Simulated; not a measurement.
Task: BaIF in space group P4/nmm (No. 129; Ba on 2c, I on 2c, F on 2a) is relaxed with the unnamed program at the PBE level (PAW). What lattice parameters of the conventional cell result?

Result: a = 4.638 Å, c = 8.465 Å.

Task: Give the free coordinates with the occupied sites.

Result: In one choice of origin and axes:

```csv
atom,site,symmetry,x,y,z
Ba,2c,4mm,0.5000,0.0000,0.1653
I,2c,4mm,0.0000,0.5000,0.3437
F,2a,-4m2,0.0000,0.0000,0.0000
```

Task: Is it a metal or does it have a gap at this level?

Result: A gap of 4.06 eV, direct.

Measured, for comparison: gap (eV) 6.80 [optical gap; temperature not stated; as given in A. Chaudhry, R. Boutchko, S. Chourou et al., Physical Review B (2014), arXiv:1401.2177] against 4.06 (no spin–orbit coupling). The calculation is for a static lattice.

Its axis ratio c/a = 1.83 departs by over 6 % from that of the usual cell of this phase: another minimum, or an error of the functional. The PBE relaxation kept the symmetry of its start; whether a distortion lowers the energy is not shown. Scalar-relativistic: spin–orbit coupling is off unless named, which matters more the heavier the elements.

Potentials: the later of the program's two PAW sets.
